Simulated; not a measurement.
P:
```
CELL_PARAMETERS angstrom
      1.64881    -5.34384     0.00000
      1.64881     5.34384     0.00000
      0.00000     0.00000     4.47307
ATOMIC_POSITIONS crystal
  P  0.40123 0.59877 0.58565
  P  0.59877 0.40123 0.41435
  P  0.90123 0.09877 0.91435
  P  0.09877 0.90123 0.08565
```

Relaxed with r²SCAN+D4.

Problem. Decompose the optical modes at the zone centre into irreducible representations, and say which are infrared and Raman allowed.

Solution. Point group mmm: Γ_opt = 2Ag + Au + B1g + B1u + B2g + B2u + 2B3g. Infrared: B1u, B2u. Raman: Ag, B1g, B2g, B3g.

Problem. Assign frequencies (DFPT, plane-wave PAW r²SCAN+D4).

Solution. B1u 144, B1g 197, B3g 235, Ag 355, B3g 435, Au 435, B2g 446, Ag 471, B2u 479 cm⁻¹.

Subscripts of B labels follow the axes of the standard setting.

Space group Cmce (black phosphorus). The r²SCAN+D4 relaxation kept the symmetry of its start; of distortions, only those at the zone centre were tested. The measured gap is 0.35 eV (temperature not stated; as given in arXiv:1807.05623), which this level misses. As this level gives no gap, phonon frequencies hold no LO–TO term and depend on the k-mesh and smearing (Fermi–Dirac, 0.1 eV here).

Potentials: the later of the program's two PAW sets.
